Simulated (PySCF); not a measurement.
**BP86/cc-pVDZ run of C3H6O (oxetane)**

Wanted: the polarisability of C3H6O (oxetane). The job is set up through a Python script.

Program for the calculation: PySCF 2.14.0.

3 further runs of the same task are left out: 3 set aside as unsound or not needed.

### 1 The structure to begin with

C3H6O: 10 atoms, total charge 0, spin state singlet. As SMILES, `C1COC1`. The coordinates come from a PBE0-D4/def2-TZVP relaxation.

Bond lengths: C1–C2 1.532 Å, C2–O3 1.434 Å, C1–C4 1.532 Å, O3–C4 1.434 Å, C1–H5 1.089 Å, C1–H6 1.089 Å, C2–H7 1.095 Å, C2–H8 1.095 Å, C4–H9 1.095 Å, C4–H10 1.095 Å. Some angles: C1–C2–O3 91.9°, C2–C1–C4 84.4°, C2–O3–C4 91.7°, C1–C4–O3 91.9°, C1–C2–H7 115.7°, C1–C2–H8 115.8°, O3–C2–H7 111.7°, O3–C2–H8 111.8°, C2–C1–H5 115.3°, C2–C1–H6 115.5°.

### 2 The response to a field at BP86/cc-pVDZ

job.py

```python
# C1COC1
import numpy
from pyscf import gto, dft
from pyscf.prop.polarizability import rks

system = gto.M(
    atom='''
C     -1.132192     0.978406    -0.142089
C     -0.792513    -1.884227     0.115784
O      1.905373    -1.647784     0.207549
C      1.757502     1.050253     0.003439
H     -1.937328     1.609725    -1.927747
H     -2.120008     1.896340     1.412476
H     -1.547931    -2.723719     1.849664
H     -1.409320    -3.015228    -1.502975
H      2.547785     1.989560     1.669214
H      2.728651     1.746674    -1.685314
''',
    basis='cc-pvdz',
    charge=0,
    unit='bohr',
    verbose=3,
    max_memory=1860,
)

mf = dft.RKS(system)
mf.xc = 'bp86'
mf.grids.level = 2
mf.conv_tol = 1e-10
mf.kernel()
if not mf.converged:
    mf = mf.newton().run(mf.mo_coeff, mf.mo_occ)

energy = mf.e_tot
print('Final energy', energy)
pol = rks.Polarizability(mf)
alpha = pol.polarizability()
print('isotropic polarizability %.4f bohr^3' % (numpy.trace(alpha) / 3))
alpha_w = pol.polarizability_with_freq(freq=0.0774)
```

Launch:

```console
$ OMP_NUM_THREADS=1 python job.py
```

**Question.** What will come out? Wanted: total energy; dipole moment; HOMO energy; LUMO energy; HOMO–LUMO gap; mean static polarisability; mean polarisability at ω = 0.0774 Eh.

Answer, from the run:

Level: BP86/cc-pVDZ.

```
                            quantity          value
                        total energy  -193.10791 Eh
                       dipole moment         1.70 D
                         HOMO energy       -5.33 eV
                         LUMO energy        1.17 eV
                       HOMO–LUMO gap        6.50 eV
          mean static polarisability     34.9 bohr³
mean polarisability at ω = 0.0774 Eh     35.7 bohr³
```

**Reading.** The measured dipole moment is 1.94 D (NIST CCCBDB); the computed value is 0.24 D (13 %) too low.

**Sources of the measured values.**

From NIST CCCBDB, for the gas: dipole moment 1.94 D.

Timing: the PySCF run behind this (10 atoms in its input) needed 78 s (wall time) on one thread of Intel Xeon 6975P-C (Granite Rapids). The host was shared with other jobs, which can slow a run.
